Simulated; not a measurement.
# AlO (sextet): one geometry, many settings

What do other methods and options give for AlO (sextet) at this geometry, and how long do they take?

The runs use an electronic-structure code, Gaussian basis; the settings change from run to run.

24 further runs of the same task are left out: 8 for a known fault of the program, 7 that didn't finish, 9 set aside as unsound or not needed.

### Step 1. The geometry

The geometry is a PBE0/def2-TZVP stationary point (not a proven minimum) of the parent state, kept for this charge and spin.

2 atoms, charge 0, spin multiplicity 6.

Atoms are counted from 1 here; the program's logs count them from 0.

Bond lengths: Al1–O2 1.784 Å.

### Step 2. BCCD/def2-SVP

The input, in.yaml:

```yaml
crystal:
  periodic: [false, false, false]
  atoms:
    - {symbol: Al, position_ang: [0.000000, 0.000000, 0.000000]}
    - {symbol: O, position_ang: [0.000000, 0.000000, 1.784100]}
basis:
  gaussian: {orbitals: def2-SVP}
magnetization: {spin_polarized: false, initial_magnetization: 5}
hamiltonian: {xc: {name: PBE0}}
correlation: {method: bccd, electrons: outside_noble_gas, diis_vectors: 4}
```

On the command line:

```sh
$ dft run in.yaml --threads 1 --pin off --events-out ev --progress --plain --max-ram 2393MiB
```

The log of the run, shortened:

```text
Functional definition: PBE0
  name "PBE0"
  cite "Adamo & Barone, J. Chem. Phys. 110, 6158 (1999) doi:10.1063/1.478522"
  cite "Perdew, Burke & Ernzerhof, Phys. Rev. Lett. 77, 3865 (1996) doi:10.1103/PhysRevLett.77.3865"
  parent pbe
[...]
286 factors; integrals over basis functions are off by at most 6.2e-4 eV
[...]
mean field -8624.57409088 eV, -316.9472518936 hartree, gradient 1.7e-6 eV, S^2 8.750000; 2 other end points of the search recorded, 0 dependent functions left out
[...]
6 core orbitals not correlated: weight in the atoms' cores, before any rotation towards them, 1.000 or more for the frozen orbitals, at most 0.000 for the correlated occupied ones
reference -8609.21912542 eV, -316.3829673209 hartree; 7, 2 occupied and 19, 24 virtual orbitals, 286 factors
second order -3.19966005 eV of doubles, -0.19141403 eV of singles
cycle   1  -3.76746487 eV  change   -3.8e-1 eV  update   3.6e-2
[...]
cycle  12  -3.87995805 eV  change   -9.8e-7 eV  update   5.8e-6
Total energy: -8613.09908347 eV, -316.5255531491 hartree
```

It took 7.5 s on 1 thread of Intel Xeon at 2.50GHz, shared host.

From the report: correlation -3.8800 eV; largest double amplitude 0.05.

### Step 3. CCSD on UHF/6-31G*

The input, in.yaml:

```yaml
crystal:
  periodic: [false, false, false]
  atoms:
    - {symbol: Al, position_ang: [0.000000, 0.000000, 0.000000]}
    - {symbol: O, position_ang: [0.000000, 0.000000, 1.784100]}
basis:
  gaussian: {orbitals: "6-31G*", fitting: {mean_field: def2-universal-jkfit}}
magnetization: {spin_polarized: true, initial_magnetization: 5}
hamiltonian: {pseudopotentials: {relativity: scalar}}
correlation: {method: ccsd, electrons: outside_noble_gas}
scf: {lower_state_search: off}
```

The command is unchanged.

The log of the run, shortened:

```text
Functional definition: HF
  name "HF"
  cite "Fock, Z. Phys. 61, 126 (1930) doi:10.1007/BF01340294"
  parent pbe
[...]
205 factors; integrals over basis functions are off by at most 1.4e-2 eV
[...]
mean field -8625.19395413 eV, -316.9700314478 hartree, gradient 5.9e-7 eV, S^2 8.757608; 0 other end points of the search recorded, 0 dependent functions left out
6 core orbitals not correlated: weight in the atoms' cores, before any rotation towards them, 1.000 or more for the frozen orbitals, at most 0.000 for the correlated occupied ones
reference -8625.19395413 eV, -316.9700314478 hartree; 7, 2 occupied and 21, 26 virtual orbitals, 205 factors
second order -2.91724441 eV of doubles, -0.00000000 eV of singles
cycle   1  -3.31117837 eV  change   -3.9e-1 eV  update   4.1e-2
[...]
cycle  11  -3.46077687 eV  change   -3.9e-6 eV  update   8.9e-6
Total energy: -8628.65473100 eV, -317.0972126519 hartree
Relativity: scalar
Checks for a lower state left out: stability, starts, cluster_reference, orbital_swaps, neighbouring_geometries, increment
```

Run time: 2.2 s. Hardware: 1 thread of Intel Xeon at 2.50GHz, shared host.

From the report: ⟨S²⟩ of the determinant 8.758 (pure sextet: 8.75); correlation -3.4608 eV; T1 0.009; largest double amplitude 0.04.

### Step 4. MRCISD+Q(7,6)/6-31G*

The input, in.yaml:

```yaml
crystal:
  periodic: [false, false, false]
  atoms:
    - {symbol: Al, position_ang: [0.000000, 0.000000, 0.000000]}
    - {symbol: O, position_ang: [0.000000, 0.000000, 1.784100]}
basis:
  gaussian: {orbitals: "6-31G*"}
magnetization: {spin_polarized: false, initial_magnetization: 5}
hamiltonian: {pseudopotentials: {relativity: scalar}}
correlation: {method: fic_mrcisd_q, electrons: valence, active_space: {window: {electrons: 7, orbitals: 6}}}
accuracy: high
```

The command is unchanged.

The log of the run, shortened:

```text
Functional definition: HF
  name "HF"
  cite "Fock, Z. Phys. 61, 126 (1930) doi:10.1007/BF01340294"
  parent pbe
[...]
553 factors; integrals over basis functions are off by at most 3.1e-9 eV
[...]
mean field -8625.03143085 eV, -316.9640588273 hartree, gradient 7.0e-9 eV, S^2 8.750000; 7 other end points of the search recorded, 0 dependent functions left out
reference -8625.03143085 eV, -316.9640588273 hartree; 13, 8 occupied and 21, 26 virtual orbitals, 553 factors
state -8625.03143085 eV, -316.9640588273 hartree
contracted CI cycle   1: correlation 0.00000000 eV, 0.0000000000 hartree, residual 1.87e1 eV
contracted CI cycle   2: correlation -3.43411993 eV, -0.1262015796 hartree, residual 2.22e0 eV
contracted CI cycle   3: correlation -3.51023751 eV, -0.1289988493 hartree, residual 4.65e-1 eV
contracted CI cycle   4: correlation -3.51348722 eV, -0.1291182737 hartree, residual 1.24e-1 eV
contracted CI cycle   5: correlation -3.51374092 eV, -0.1291275972 hartree, residual 3.46e-2 eV
contracted CI cycle   6: correlation -3.51375871 eV, -0.1291282510 hartree, residual 1.00e-2 eV
contracted CI cycle   7: correlation -3.51376039 eV, -0.1291283128 hartree, residual 3.27e-3 eV
contracted CI cycle   8: correlation -3.51376055 eV, -0.1291283184 hartree, residual 8.27e-4 eV
contracted CI cycle   9: correlation -3.51376056 eV, -0.1291283188 hartree, residual 2.51e-4 eV
contracted CI cycle  10: correlation -3.51376056 eV, -0.1291283188 hartree, residual 6.38e-5 eV
contracted CI cycle  11: correlation -3.51376056 eV, -0.1291283188 hartree, residual 1.73e-5 eV
contracted CI cycle  12: correlation -3.51376056 eV, -0.1291283188 hartree, residual 4.76e-6 eV
contracted CI cycle  13: correlation -3.51376056 eV, -0.1291283188 hartree, residual 1.41e-6 eV
state -8625.03143085 eV, -316.9640588273 hartree; corrected -8628.70334556 eV, -317.0989992040 hartree
WARN: 1 active orbitals are nearly empty or full. The corrections depend on them more than the energy does, and are more stable in an active space without them
Total energy: -8628.70334556 eV, -317.0989992040 hartree
Relativity: scalar
```

Wall time 11 s (1 thread of Intel Xeon at 2.50GHz, shared host).

From the report: 2 determinants; active occupations 2.00, 1.00, 1.00, 1.00, 1.00, 1.00. The report marks this result as in doubt.

### Step 5. CCSD(T) on UHF/aug-cc-pVDZ

The input, in.yaml:

```yaml
crystal:
  periodic: [false, false, false]
  atoms:
    - {symbol: Al, position_ang: [0.000000, 0.000000, 0.000000]}
    - {symbol: O, position_ang: [0.000000, 0.000000, 1.784100]}
basis:
  gaussian: {orbitals: aug-cc-pVDZ}
magnetization: {spin_polarized: true, initial_magnetization: 5}
correlation: {method: ccsd_t, electrons: all}
scf: {lower_state_search: full}
```

Launched as before.

The log of the run, shortened:

```text
Functional definition: HF
  name "HF"
  cite "Fock, Z. Phys. 61, 126 (1930) doi:10.1007/BF01340294"
  parent pbe
[...]
492 factors; integrals over basis functions are off by at most 7.9e-4 eV
[...]
mean field -8613.82671993 eV, -316.5522932960 hartree, gradient 2.5e-6 eV, S^2 8.758102; 12 other end points of the search recorded, 0 dependent functions left out
determinant -8613.82671993 eV, -316.5522932960 hartree, with singles and doubles -8617.89397077 eV, -316.7017620075 hartree
determinant -8612.41385193 eV, -316.5003713547 hartree, with singles and doubles -8616.47345629 eV, -316.6495590632 hartree
determinant -8611.76457856 eV, -316.4765109983 hartree, with singles and doubles -8615.96161759 eV, -316.6307493379 hartree
determinant -8610.38394999 eV, -316.4257738342 hartree, with singles and doubles -8614.57855549 eV, -316.5799227432 hartree
reference -8613.82671993 eV, -316.5522932960 hartree; 13, 8 occupied and 37, 42 virtual orbitals, 492 factors
second order -3.50014902 eV of doubles, -0.00000000 eV of singles
cycle   1  -4.08446034 eV  change   -2.9e-1 eV  update   1.7e-2
[...]
cycle   9  -4.10597244 eV  change   -4.8e-6 eV  update   1.6e-5
perturbative correction -0.06981653 eV, -0.0025657102 hartree
Total energy: -8618.00250890 eV, -316.7057507101 hartree
```

Wall time 33 s (1 thread of Intel Xeon at 2.50GHz, shared host).

From the report: ⟨S²⟩ of the determinant 8.758 (pure sextet: 8.75); correlation -4.1758 eV; T1 0.007; largest double amplitude 0.06.

### Step 6. CCSDT(Q) on ROHF/def2-SVP

The input, in.yaml:

```yaml
crystal:
  periodic: [false, false, false]
  atoms:
    - {symbol: Al, position_ang: [0.000000, 0.000000, 0.000000]}
    - {symbol: O, position_ang: [0.000000, 0.000000, 1.784100]}
basis:
  gaussian: {orbitals: def2-SVP}
magnetization: {spin_polarized: false, initial_magnetization: 5}
correlation: {method: ccsdt_q, electrons: valence}
scf: {lower_state_search: light}
output: {forces: true}
```

Launched as before.

The log of the run, shortened:

```text
Functional definition: HF
  name "HF"
  cite "Fock, Z. Phys. 61, 126 (1930) doi:10.1007/BF01340294"
  parent pbe
[...]
483 factors; integrals over basis functions are off by at most 1.2e-7 eV
[...]
mean field -8609.35935889 eV, -316.3881208058 hartree, gradient 2.4e-6 eV, S^2 8.750000; 8 other end points of the search recorded, 0 dependent functions left out
[...]
determinant -8609.35935889 eV, -316.3881208058 hartree, with singles and doubles -8613.14318142 eV, -316.5271737189 hartree
determinant -8608.02150158 eV, -316.3389554567 hartree, with singles and doubles -8611.75603676 eV, -316.4761970931 hartree
determinant -8607.05370721 eV, -316.3033896693 hartree, with singles and doubles -8610.91974813 eV, -316.4454640526 hartree
6 core orbitals not correlated: weight in the atoms' cores, before any rotation towards them, 1.000 or more for the frozen orbitals, at most 0.000 for the correlated occupied ones
reference -8609.35935889 eV, -316.3881208058 hartree; 7, 2 occupied and 19, 24 virtual orbitals, 483 factors
second order -3.13245013 eV of doubles, -0.11791630 eV of singles
cycle   1  -3.65549901 eV  change   -4.0e-1 eV  update   4.0e-2
[...]
cycle  18  -3.83888479 eV  change   -1.8e-7 eV  update   4.6e-7
perturbative correction -0.00165556 eV, -0.0000608408 hartree
[...]
Total energy: -8613.19989925 eV, -316.5292580607 hartree
Atom 0 at     0.000000     0.000000     0.000000 Å, force    -0.000000    -0.000000    -5.936345 eV/Å
Atom 1 at     0.000000     0.000000     1.784100 Å, force    -0.000000     0.000000     5.936345 eV/Å
Dipole moment:     0.000000    -0.000000     0.568857 e Å
```

It took 96 s on 1 thread of Intel Xeon at 2.50GHz, shared host; peak memory 0.35 GiB.

From the report: correlation -3.8405 eV; T1 0.014; largest double amplitude 0.05.

### Step 7. The runs in one table

 † marks a result that the program doubts.

```csv
level,correlated,functions,energy (eV),time
BCCD/def2-SVP (on PBE0 orbitals),outside noble gas,32,-8613.0991,7.5 s
CCSD on UHF/6-31G* (relativity set),outside noble gas,34,-8628.6547,2.2 s
"MRCISD+Q(7,6)/6-31G* (relativity set) †",valence,34,-8628.7033,11 s
CCSD(T) on UHF/aug-cc-pVDZ,all,50,-8618.0025,33 s
CCSDT(Q) on ROHF/def2-SVP,valence,32,-8613.1999,96 s
```

### Step 8. What came out

```
quantity                                       value
    runs                                           5
quickest  CCSD on UHF/6-31G* (relativity set), 2.2 s
 slowest             CCSDT(Q) on ROHF/def2-SVP, 96 s
```

In words: Total energies in different bases, with other cores or another treatment of relativity can't be set against each other. CCSDT(Q) on ROHF/def2-SVP took 43 times as long as CCSD on UHF/6-31G* (relativity set); the jobs differ in more than the method.
